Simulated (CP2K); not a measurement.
# C2H4F2 (1,1-difluoroethane): BLYP/def2-SVP

Aim: energy and gradient of C2H4F2 (1,1-difluoroethane). 

The calculation is run with CP2K 2026.2.

## 1. The structure to begin with

C2H4F2 has 8 atoms, charge 0, and is taken as a singlet. As SMILES, `CC(F)F`. Geometry: relaxed at PBE0-D4/def2-TZVP.

Bond lengths: C1–C2 1.497 Å, C2–F3 1.361 Å, C2–F4 1.361 Å, C1–H5 1.091 Å, C1–H6 1.091 Å, C1–H7 1.090 Å, C2–H8 1.095 Å. Some angles: C1–C2–F3 110.3°, C1–C2–F4 110.3°, F3–C2–F4 107.0°, C1–C2–H8 114.0°, F3–C2–H8 107.5°, F4–C2–H8 107.5°, C2–C1–H5 109.4°, C2–C1–H6 109.9°, C2–C1–H7 109.9°, H5–C1–H6 109.3°.

## 2. Energy and gradient at BLYP/def2-SVP

molecule.xyz

```xyz
8

C      0.003300     0.777600     0.023300
C     -0.052000    -0.718200    -0.008200
F      0.925500    -1.243400     0.779100
F      0.168200    -1.172100    -1.271900
H      0.981400     1.111900    -0.325400
H     -0.157200     1.132800     1.041800
H     -0.771000     1.190600    -0.624000
H     -1.006100    -1.136400     0.329500
```

calc.inp

```
&GLOBAL
  PROJECT_NAME calc
  RUN_TYPE ENERGY_FORCE
  PRINT_LEVEL MEDIUM
&END GLOBAL

&FORCE_EVAL
  METHOD QUICKSTEP
  &DFT
    BASIS_SET_FILE_NAME ./def2_svp.basis
    POTENTIAL_FILE_NAME POTENTIAL
    CHARGE 0
    MULTIPLICITY 1
    # Quickstep
    &QS
      METHOD GAPW
      EPS_DEFAULT 1.0E-10
    &END QS
    &MGRID
      CUTOFF 280
      REL_CUTOFF 50
      NGRIDS 4
    &END MGRID
    &POISSON
      PERIODIC NONE
      POISSON_SOLVER MULTIPOLE
    &END POISSON
    &SCF
      SCF_GUESS ATOMIC
      EPS_SCF 1.0E-06
      MAX_SCF 50
      &OT ON
        MINIMIZER DIIS
        PRECONDITIONER FULL_ALL
      &END OT
      &OUTER_SCF
        EPS_SCF 1.0E-06
        MAX_SCF 10
      &END OUTER_SCF
    &END SCF
    # functional
    &XC
      &XC_FUNCTIONAL BLYP
      &END XC_FUNCTIONAL
    &END XC
    &PRINT
      &MOMENTS
        PERIODIC F
        REFERENCE COM
        MAX_MOMENT 1
      &END MOMENTS
      &MO_CUBES
        NLUMO 3
        NHOMO -1
        WRITE_CUBE F
      &END MO_CUBES
      &HIRSHFELD OFF
      &END HIRSHFELD
    &END PRINT
  &END DFT
  # structure
  &SUBSYS
    &CELL
      ABC [angstrom] 10.2 10.6 10.5
      PERIODIC NONE
    &END CELL
    &TOPOLOGY
      COORD_FILE_NAME molecule.xyz
      COORD_FILE_FORMAT XYZ
      &CENTER_COORDINATES
      &END CENTER_COORDINATES
    &END TOPOLOGY
    &KIND C
      BASIS_SET def2-SVP
      POTENTIAL ALL
    &END KIND
    &KIND F
      BASIS_SET def2-SVP
      POTENTIAL ALL
    &END KIND
    &KIND H
      BASIS_SET def2-SVP
      POTENTIAL ALL
    &END KIND
  &END SUBSYS
  &PRINT
    &FORCES ON
    &END FORCES
  &END PRINT
&END FORCE_EVAL
```

Run with:

```console
$ OMP_NUM_THREADS=2 cp2k.psmp calc.inp > calc.out
```

Q: Predict the results. Wanted: total energy; dipole moment; HOMO energy; LUMO energy; HOMO–LUMO gap; largest force on an atom.

Computed results:

At BLYP/def2-SVP:

| quantity | value |
| --- | --- |
| total energy | -278.02786 Eh |
| dipole moment | 1.90 D |
| HOMO energy | -7.47 eV |
| LUMO energy | 1.24 eV |
| HOMO–LUMO gap | 8.71 eV |
| largest force on an atom | 0.919 eV/Å |

What this shows: The largest force is 0.92 eV/Å: the shape isn't a stationary point for this species at this level. Experiment gives 2.27 D for the dipole moment (NIST CCCBDB), so the computed value is 0.37 D (16 %) too low.

**Sources of the measured values.**

From NIST CCCBDB, for the gas: dipole moment 2.27 D.

The CP2K run behind this (8 atoms in its input) took 34 s on 2 threads of Arm Neoverse V2. The host was shared with other jobs.
